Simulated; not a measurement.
In LDA (plane waves, PAW), Sb₂S₃ in the orthorhombic phase (Pnma; Pearson symbol oP20) relaxes to a = 11.034 Å, b = 3.811 Å, c = 10.800 Å. S on 4c has 3 nearest neighbours from 2.55 Å (trigonal pyramidal). Against the elements it lies at -0.31 eV/atom, with no fitted shifts.

It is gapped at this level: 1.09 eV (smallest direct gap 1.09 eV). Electrons at the band edge weigh 0.28, 0.54, 1.2 mₑ (principal values). The hole mass is 0.46, 1.0, 1.2 mₑ (principal values).

The bulk modulus is 34.1 GPa. The elastic constants imply a Debye temperature near 240 K. Without the LO–TO term the highest mode at Γ lies at 323 cm^-1.

Measured, for comparison: gap (eV) 1.73 [indirect, UV-vis, bulk at ambient condition; temperature not stated; as given in Phase transition mechanism and bandgap engineering of Sb2S3 at gigapascal pressures (2021), PMC9814834] against 1.09 (no spin–orbit coupling); ΔH_f (eV/atom) -0.42 [room temperature; 298 K; as given in Amanda Wang, Ryan Kingsbury, Matthew McDermott et al., Scientific Reports (2021), doi:10.1038/s41598-021-94550-5] against -0.31. The calculation is for a static lattice.

The cell was relaxed with LDA under the symmetry of its start; of distortions, only those at the zone centre were tested. A crystal of weakly bound chains computed without a dispersion correction: the cell and the soft elastic constants depend strongly on that. The references are the lowest solids computed at this level, not always the standard phases. Spin–orbit coupling is left out wherever it is not named.

Potentials: the later of the program's two PAW sets.
